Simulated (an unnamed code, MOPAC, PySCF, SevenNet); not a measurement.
**Zinc-blende InAs, bulk modulus**

Reference value: 58.6 GPa (measured, 0 K value with the zero-point phonon effect removed; as tabulated in Mejia-Rodriguez and Trickey (2018), arXiv:1807.09216).

What do PM6 semi-empirical Hartree-Fock (MOPAC), SevenNet-l3i5, LDA, PBE, r²SCAN+rVV10, r²SCAN0, Hartree–Fock, MP2, CCSD(T) give, and how far is each from the reference?


| level (code) | value (GPa) | cell (Å³/atom) | error (%) |
|---|---|---|---|
| PM6 semi-empirical Hartree-Fock (MOPAC) | 130 | 26.68 | +122 |
| SevenNet-l3i5 | 49.1 | 29.67 | -16.2 |
| LDA (unnamed code) | 60.1 | 27.35 | +2.6 |
| PBE (unnamed code) | 48.5 | 29.60 | -17.2 |
| r²SCAN+rVV10 (unnamed code) | 59.8 | 28.13 | +2.0 |
| r²SCAN0 (unnamed code) | 64.2 | 27.89 | +9.6 |
| Hartree–Fock (unnamed code) | 64.6 | 29.43 | +10.2 |
| MP2 (PySCF) | 59.8 ± 2 | 29.14 | +2.0 |
| CCSD(T) (PySCF) | 55.8 ± 2 | 29.65 | -4.8 |

Once the reference is moved by up to 5.0 % (a margin picked here for doubts on the reference and the settings) and values within 1.7 % count as equal, the nearest can be r²SCAN+rVV10 (+2.0 %), MP2 (+2.0 %), LDA (+2.6 %) or CCSD(T) (-4.8 %). Of all the levels in the table, PM6 semi-empirical Hartree-Fock (MOPAC) (+122 %) misses by most.

A ± on a computed value is a rough bar: the spread of its extrapolation, a floor set from checks against published values, or a statistical error. The bars on MP2 and CCSD(T) leave out pseudopotential, frozen-core and fitting errors. Both levels give cells well above the measured one here, so their closeness in bulk modulus may be partly luck. PM6 semi-empirical Hartree-Fock (MOPAC): the method was fitted mainly to molecules. PM6 semi-empirical Hartree-Fock (MOPAC): the run uses a supercell at the zone centre in place of a k mesh. Each level is taken at its own relaxed cell. Cutoffs and k meshes differ between the levels. The unnamed code's density-functional and Hartree–Fock values are scalar-relativistic unless marked +SOC, with PAW data made under PBE.

Machine-learned potentials (SevenNet-l3i5) are trained on DFT data: a solid inside that data is no test of them.

Differences are worked out from the printed values.

The unnamed code is a quantum-chemistry and plane-wave program.
